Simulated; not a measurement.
## Computed properties of BaTiO3

BaTiO₃:
```yaml
crystal:
  lattice:
    - [3.97673, 0.00000, 0.00000]
    - [0.00000, 3.97673, 0.00000]
    - [0.00000, 0.00000, 3.97673]
  atoms:
    - { symbol: Ba, position: [0.00000, 0.00000, 0.00000] }
    - { symbol: Ti, position: [0.50000, 0.50000, 0.50000] }
    - { symbol: O, position: [0.00000, 0.50000, 0.50000] }
    - { symbol: O, position: [0.50000, 0.50000, 0.00000] }
    - { symbol: O, position: [0.50000, 0.00000, 0.50000] }
```

Space group Pm-3m (No. 221), cubic perovskite; conventional cell a = 3.977 Å, b = 3.977 Å, c = 3.977 Å, α = 90.00°, β = 90.00°, γ = 90.00°.

Method: DFT-HSE06 with PAW potentials. Geometry: relaxed at this level of theory. Other levels are named where they apply.

Cell and energy:

| Property | Value |
|---|---|
| Volume per atom | 12.58 Å³ |
| Density | 6.16 g/cm³ |

Electronic structure:

| Quantity | Result |
|---|---|
| Band gap | 3.25 eV (indirect) |
| Valence-band maximum | at R |
| Conduction-band minimum | at Γ |
| Smallest direct gap on the standard path | 3.32 eV |

Mechanics:

| Quantity | Result |
|---|---|
| Bulk modulus (Birch–Murnaghan fit) | 186 GPa |
| Pressure derivative B′ | 4.4 |

Charges:

| Quantity | Value |
|---|---|
| Bader charges | Ba +1.59, Ti +2.41, O -1.33 e |

Measured values beside these (the calculation is for a static lattice, so differences also hold thermal and zero-point effects unless the basis says static lattice):

| quantity | measured | HSE06 | basis and source |
|---|---|---|---|
| gap (eV) | 3.20 | 3.25 (no spin–orbit coupling) | temperature not stated; as given in Yu-ichiro Matsushita, Kazuma Nakamura, Atsushi Oshiyama, Physical Review B (2011), arXiv:1104.2769 |
| a (Å) | 4.001 | 3.977 | high temperature; as given in Yubo Zhang, Jianwei Sun, John P. Perdew et al., Physical review. B. (2017), arXiv:1702.04817 |
| B₀ (GPa) | 162 | 186 | temperature not stated; as given in Yu-ichiro Matsushita, Kazuma Nakamura, Atsushi Oshiyama, Physical Review B (2011), arXiv:1104.2769 |

This is a known high-temperature phase of the composition, computed here at zero pressure and temperature. Symmetry was held in the HSE06 relaxation; its stability against distortions is not shown here. No spin polarisation was allowed. The hybrid was solved on a coarse mesh, the path and, where they were found, the r²SCAN edge points; its band edges are the extreme levels among these. Spin–orbit coupling is left out wherever it is not named.

Potentials: the later of the program's two PAW sets.
